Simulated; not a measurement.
**Ladder of methods for the Born effective charge (magnitude) of 3C-SiC**

Reference value: 2.70 e (measured, temperature not stated, not corrected to a static lattice, magnitude; as tabulated in Wang et al. (1996), arXiv:mtrl-th/9510002).

```csv
level (code),value (e),cell (Å³/atom),difference (%)
LDA,2.73,10.14,+1.1
PBE,2.70,10.50,0.0
PBEsol,2.72,10.34,+0.7
r²SCAN,2.72,10.33,+0.7
```

Any of these levels can be the nearest once the reference is moved by up to 3.0 % (a margin picked here for doubts on the reference and the settings, and for temperature and zero-point motion) and values within 1.0 % count as equal. Within 10 %: LDA, PBE, PBEsol, r²SCAN.

The reference isn't brought to a static lattice, while the calculations are for one, so the differences are not the levels' errors alone.  Each level is taken at its own relaxed cell. Cutoffs and k meshes differ between the levels. The program's density-functional and Hartree–Fock values are scalar-relativistic unless marked +SOC, with PAW data made under PBE.

Differences are worked out from the printed values.

The program is an electronic-structure code.
